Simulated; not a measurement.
According to DFT-PBE with PAW potentials, YGa2 in the hexagonal phase (P6/mmm; Ga on 2d, Y on 1a) relaxes to a = 4.215 Å, c = 4.121 Å. Against the elements it lies at -64 kJ/mol-atom, with no fitted shifts.

Electronic character: metallic (no gap).

Measured, for comparison: ΔH_f (eV/atom) -0.71 [room temperature; 298 K; as given in Amanda Wang, Ryan Kingsbury, Matthew McDermott et al., Scientific Reports (2021), doi:10.1038/s41598-021-94550-5] against -0.67. The calculation is for a static lattice.

The workflow started from an entry of the Crystallography Open Database (COD). Its standing as an ambient phase is unchecked. The cell was relaxed with PBE under the symmetry of its start; whether a distortion lowers the energy is not shown. The run is not spin-polarised. Axis ratios of metals converge slowly with the k-mesh, so a and c are less sure than the volume. The references are the lowest solids computed at this level, not always the standard phases. Spin–orbit coupling is left out wherever it is not named.

Potentials: the later of the program's two PAW sets.
